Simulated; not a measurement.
# AlSiH (triplet): one geometry, many settings at a displaced geometry (v2)

What do other methods and options give for AlSiH (triplet) at this geometry, and how long do they take?

Computed with an electronic-structure code, Gaussian basis. Level: the settings change from run to run.

24 further runs of the same task are left out: 8 that didn't finish, 16 set aside as unsound or not needed.

### Step 1. The geometry

The geometry is a PBE0/def2-TZVP stationary point (not a proven minimum) with its atoms shifted at random (size 0.100 Å).

3 atoms, charge 0, spin multiplicity 3.

Atoms are counted from 1 here; the program's logs count them from 0.

Bond lengths: Si1–Al2 2.385 Å, Si1–H3 1.579 Å. Angles: Al2–Si1–H3 56.6°.

### Step 2. CASCI(2,3)/6-31G

in.yaml reads:

```yaml
crystal:
  periodic: [false, false, false]
  atoms:
    - {symbol: Si, position_ang: [0.080919, -0.039558, 1.159772]}
    - {symbol: Al, position_ang: [-0.083955, -0.007016, -1.218925]}
    - {symbol: H, position_ang: [-0.007335, 1.290076, 0.313205]}
basis:
  gaussian: {orbitals: 6-31G}
magnetization: {spin_polarized: false, initial_magnetization: 2}
correlation: {active_space: {window: {electrons: 2, orbitals: 3}, fixed_orbitals: true}}
```

Command:

```sh
> dft run in.yaml --threads 1 --pin off --events-out ev --progress --plain --max-ram 2393MiB
```

Output:

```text
Functional definition: HF
  name "HF"
  cite "Fock, Z. Phys. 61, 126 (1930) doi:10.1007/BF01340294"
  parent pbe
  exchange = exact_x
  correlation = 0
310 factors; integrals over basis functions are off by at most 2.1e-4 eV
mean field evaluation 1: about -14456.5343 eV, gradient 5.4e0 eV
mean field evaluation 2: about -14456.5375 eV, gradient 5.4e0 eV
mean field evaluation 4: about -14456.8497 eV, gradient 1.2e0 eV
mean field evaluation 8: about -14456.8838 eV, gradient 4.7e-2 eV
mean field evaluation 16: about -14456.8113 eV, gradient 9.0e-1 eV
mean field -14456.88391790 eV, -531.2806847549 hartree, gradient 3.0e-6 eV, S^2 2.000000; 2 other end points of the search recorded, 0 dependent functions left out
reference -14456.88391790 eV, -531.2806847549 hartree; 15, 13 occupied and 13, 15 virtual orbitals, 310 factors
state -14456.88391790 eV, -531.2806847549 hartree
Total energy: -14456.88391790 eV, -531.2806847549 hartree
```

Run time: 0.21 s. Hardware: 1 thread of Arm Neoverse V1, shared host.

From the report: 4 determinants; active occupations 1.00, 1.00, 0.00. With so small a space the active step adds no correlation: the energy is the mean field's.

### Step 3. HF/6-31G*

in.yaml, as its differences from that of step 2:

```diff
@@ -7,4 +7,5 @@
 basis:
-  gaussian: {orbitals: 6-31G}
+  gaussian: {orbitals: "6-31G*"}
 magnetization: {spin_polarized: false, initial_magnetization: 2}
-correlation: {active_space: {window: {electrons: 2, orbitals: 3}, fixed_orbitals: true}}
+hamiltonian: {xc: hf}
+output: {forces: true, orbitals: {seedname: orbitals}}
```

The command is unchanged.

Output:

```text
Functional definition: HF
  name "HF"
  cite "Fock, Z. Phys. 61, 126 (1930) doi:10.1007/BF01340294"
  parent pbe
  exchange = exact_x
  correlation = 0
362 factors; integrals over basis functions are off by at most 1.1e-3 eV
mean field evaluation 1: about -14457.3530 eV, gradient 6.1e0 eV
mean field evaluation 2: about -14457.3726 eV, gradient 6.1e0 eV
mean field evaluation 4: about -14457.7341 eV, gradient 1.4e0 eV
mean field evaluation 8: about -14457.7650 eV, gradient 1.6e-1 eV
mean field evaluation 16: about -14417.3348 eV, gradient 1.5e2 eV
mean field evaluation 32: about -14453.9957 eV, gradient 1.2e0 eV
mean field -14457.76766902 eV, -531.3131620095 hartree, gradient 2.3e-5 eV, S^2 2.000000; 0 other end points of the search recorded, 0 dependent functions left out
the calculation of the forces begins
reference -14457.76766902 eV, -531.3131620095 hartree; 15, 13 occupied and 25, 27 virtual orbitals, 362 factors
Total energy: -14457.76766902 eV, -531.3131620095 hartree
Atom 0 at     0.080919    -0.039558     1.159772 Å, force     0.038718    -0.084154     0.533720 eV/Å
Atom 1 at    -0.083955    -0.007016    -1.218925 Å, force    -0.039025    -0.085688    -0.593399 eV/Å
Atom 2 at    -0.007335     1.290076     0.313205 Å, force     0.000307     0.169842     0.059679 eV/Å
Dipole moment:    -0.020648     0.028679    -0.289899 e Å
```

It took 0.45 s on 1 thread of Arm Neoverse V1, shared host.

### Step 4. CISD/def2-mTZVP

in.yaml, as its differences from that of step 3:

```diff
@@ -7,5 +7,5 @@
 basis:
-  gaussian: {orbitals: "6-31G*"}
+  gaussian: {orbitals: def2-mTZVP}
 magnetization: {spin_polarized: false, initial_magnetization: 2}
-hamiltonian: {xc: hf}
-output: {forces: true, orbitals: {seedname: orbitals}}
+correlation: {active_space: {ras: {orbitals: [3, 2, 32], electrons: 8, max_holes: 2, max_particles: 2}, fixed_orbitals: true}}
+accuracy: high
```

The command is unchanged.

Output:

```text
Functional definition: HF
  name "HF"
  cite "Fock, Z. Phys. 61, 126 (1930) doi:10.1007/BF01340294"
  parent pbe
  exchange = exact_x
  correlation = 0
803 factors; integrals over basis functions are off by at most 3.5e-9 eV
mean field evaluation 1: about -14458.0580 eV, gradient 6.6e0 eV
mean field evaluation 2: about -14458.1045 eV, gradient 6.7e0 eV
mean field evaluation 4: about -14458.5256 eV, gradient 1.5e0 eV
mean field evaluation 8: about -14458.5604 eV, gradient 1.9e-1 eV
mean field evaluation 16: about -14458.5640 eV, gradient 2.6e-8 eV
mean field -14458.56399242 eV, -531.3424263548 hartree, gradient 5.0e-8 eV, S^2 2.000000; 2 other end points of the search recorded, 0 dependent functions left out
reference -14458.56399242 eV, -531.3424263548 hartree; 15, 13 occupied and 32, 34 virtual orbitals, 803 factors
state -14462.11886937 eV, -531.4730656731 hartree
Total energy: -14462.11886937 eV, -531.4730656731 hartree
```

Run time: 1.8 s. Hardware: 1 thread of Arm Neoverse V1, shared host.

From the report: 44,142 determinants.

### Step 5. NEVPT2(2,8)/6-31G

in.yaml reads:

```yaml
crystal:
  periodic: [false, false, false]
  atoms:
    - {symbol: Si, position_ang: [0.080919, -0.039558, 1.159772]}
    - {symbol: Al, position_ang: [-0.083955, -0.007016, -1.218925]}
    - {symbol: H, position_ang: [-0.007335, 1.290076, 0.313205]}
basis:
  gaussian: {orbitals: 6-31G, fitting: {mean_field: def2-universal-jkfit}}
magnetization: {spin_polarized: false, initial_magnetization: 2}
correlation: {method: sc_nevpt2, electrons: outside_noble_gas, active_space: {window: {electrons: 2, orbitals: 8}, states: [{multiplicity: 3, weights: [1, 0.5]}]}}
output: {forces: true}
```

Launched as before.

Output:

```text
Functional definition: HF
  name "HF"
  cite "Fock, Z. Phys. 61, 126 (1930) doi:10.1007/BF01340294"
  parent pbe
  exchange = exact_x
  correlation = 0
274 factors; integrals over basis functions are off by at most 8.7e-2 eV
mean field evaluation 1: about -14456.5384 eV, gradient 5.4e0 eV
mean field evaluation 2: about -14456.7789 eV, gradient 2.7e0 eV
mean field evaluation 4: about -14456.8712 eV, gradient 3.3e-1 eV
mean field evaluation 8: about -14456.8840 eV, gradient 2.1e-6 eV
mean field evaluation 16: about -14456.8810 eV, gradient 3.5e-1 eV
mean field -14456.88398162 eV, -531.2806870965 hartree, gradient 2.1e-6 eV, S^2 2.000000; 2 other end points of the search recorded, 0 dependent functions left out
reference -14456.88398162 eV, -531.2806870965 hartree; 15, 13 occupied and 13, 15 virtual orbitals, 274 factors
state -14456.95855801 eV, -531.2834277283 hartree
state -14454.48277013 eV, -531.1924442018 hartree
state -14456.95855801 eV, -531.2834277283 hartree; corrected -14458.77161718 eV, -531.3500564238 hartree
state -14454.48277013 eV, -531.1924442018 hartree; corrected -14456.14909728 eV, -531.2536805954 hartree
the calculation of the forces begins
Total energy: -14457.89744388 eV, -531.3179311477 hartree
Atom 0 at     0.080919    -0.039558     1.159772 Å, force     0.121096    -0.628435     1.550514 eV/Å
Atom 1 at    -0.083955    -0.007016    -1.218925 Å, force    -0.097072    -0.265729    -1.493137 eV/Å
Atom 2 at    -0.007335     1.290076     0.313205 Å, force    -0.024024     0.894164    -0.057377 eV/Å
Dipole moment:    -0.019958     0.060532    -0.269545 e Å
```

Run time: 2 s. Hardware: 1 thread of Arm Neoverse V1, shared host.

From the report: 32 determinants; active occupations (of the averaged states) 0.99, 0.66, 0.34, 0.01, 0.00, 0.00, 0.00, 0.00.

### Step 6. CCSD(T) on ROHF/6-31G

in.yaml reads:

```yaml
crystal:
  periodic: [false, false, false]
  atoms:
    - {symbol: Si, position_ang: [0.080919, -0.039558, 1.159772]}
    - {symbol: Al, position_ang: [-0.083955, -0.007016, -1.218925]}
    - {symbol: H, position_ang: [-0.007335, 1.290076, 0.313205]}
basis:
  gaussian: {orbitals: 6-31G}
magnetization: {spin_polarized: false, initial_magnetization: 2}
hamiltonian: {pseudopotentials: {relativity: none}}
correlation: {method: ccsd_t, electrons: valence}
```

Launched as before.

Output:

```text
Functional definition: HF
  name "HF"
  cite "Fock, Z. Phys. 61, 126 (1930) doi:10.1007/BF01340294"
  parent pbe
  exchange = exact_x
  correlation = 0
310 factors; integrals over basis functions are off by at most 2.1e-4 eV
mean field evaluation 1: about -14456.5343 eV, gradient 5.4e0 eV
mean field evaluation 2: about -14456.5375 eV, gradient 5.4e0 eV
mean field evaluation 4: about -14456.8497 eV, gradient 1.2e0 eV
mean field evaluation 8: about -14456.8838 eV, gradient 4.7e-2 eV
mean field evaluation 16: about -14456.8447 eV, gradient 1.2e0 eV
mean field evaluation 32: about -14453.7729 eV, gradient 8.8e-1 eV
mean field evaluation 64: about -14454.2461 eV, gradient 3.7e-1 eV
mean field evaluation 96: about -14453.6286 eV, gradient 8.9e-1 eV
mean field -14456.88391790 eV, -531.2806847549 hartree, gradient 3.0e-6 eV, S^2 2.000000; 6 other end points of the search recorded, 0 dependent functions left out
mean field evaluation 128: about -14455.9017 eV, gradient 4.2e0 eV
determinant -14456.88391790 eV, -531.2806847549 hartree, with singles and doubles -14459.50498005 eV, -531.3770070124 hartree
determinant -14454.51022480 eV, -531.1934531426 hartree, with singles and doubles -14457.07226746 eV, -531.2876064737 hartree
determinant -14454.25356246 eV, -531.1840209755 hartree, with singles and doubles -14456.64043845 eV, -531.2717370504 hartree
determinant -14454.06804342 eV, -531.1772032766 hartree, with singles and doubles -14456.84566970 eV, -531.2792791593 hartree
determinant -14453.82471190 eV, -531.1682610082 hartree, with singles and doubles -14456.82741588 eV, -531.2786083442 hartree
10 core orbitals not correlated: weight in the atoms' cores, before any rotation towards them, 1.000 or more for the frozen orbitals, at most 0.000 for the correlated occupied ones
reference -14456.88391790 eV, -531.2806847549 hartree; 5, 3 occupied and 13, 15 virtual orbitals, 310 factors
second order -1.85452092 eV of doubles, -0.07286535 eV of singles
cycle   1  -2.62045817 eV  change    6.0e-4 eV  update   1.3e-3
cycle   2  -2.62001695 eV  change    4.4e-4 eV  update   8.4e-4
cycle   3  -2.62008307 eV  change   -6.6e-5 eV  update   3.3e-4
cycle   4  -2.62024288 eV  change   -1.6e-4 eV  update   1.8e-4
cycle   5  -2.62040469 eV  change   -1.6e-4 eV  update   6.4e-5
cycle   6  -2.62045679 eV  change   -5.2e-5 eV  update   2.1e-5
cycle   7  -2.62045446 eV  change    2.3e-6 eV  update   7.3e-6
perturbative correction -0.07897983 eV, -0.0029024551 hartree
Total energy: -14459.58335218 eV, -531.3798871351 hartree
```

Wall time 0.84 s (1 thread of Arm Neoverse V1, shared host).

From the report: correlation -2.6994 eV; T1 0.044; largest double amplitude 0.10.

[end of part 1 of 2]
